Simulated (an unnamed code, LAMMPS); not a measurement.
**Wurtzite GaN, bulk modulus B0**

Reference value: 210 GPa (measured, temperature not stated, no zero-point or thermal correction, sources range from 187 to 237; as tabulated in Toher et al. (2017), arXiv:1611.05714).

```
level (code)                                 value (GPa)  cell (Å³/atom)
-------------------------------------------  -----------  --------------
ionic model zapol1997 (shell model, LAMMPS)          228           11.63
LDA (unnamed code)                                         203           11.05
PBE (unnamed code)                                           …           11.76
PBEsol (unnamed code)                                      189           11.37
r²SCAN (unnamed code)                                      197           11.37
```

**Question.** Some entries are withheld; supply them.

**Answer.** 
- PBE (unnamed code), value (GPa): 172

Differences against the reference: ionic model zapol1997 +8.6 %, LDA -3.3 %, PBE -18.1 %, PBEsol -10.0 %, r²SCAN -6.2 %.

Leaving aside ionic model zapol1997, which can be fitted to such values or carry a doubt: The reference's temperature isn't stated, so close values are not ranked against it.

The measured value isn't corrected to a static lattice, so vibrations enter the comparison. A static lattice is as a rule stiffer than a warm one, by over a tenth in soft solids.  Each level is taken at its own relaxed cell. Cutoffs differ between the levels. The unnamed code's density-functional and Hartree–Fock values are scalar-relativistic unless marked +SOC, with PAW data made under PBE.

Empirical potentials (ionic model zapol1997) are fitted to chosen data, which need not cover the solid at hand: agreement can be built in, and what lay outside the fit can be far off.

Differences are worked out from the printed values.
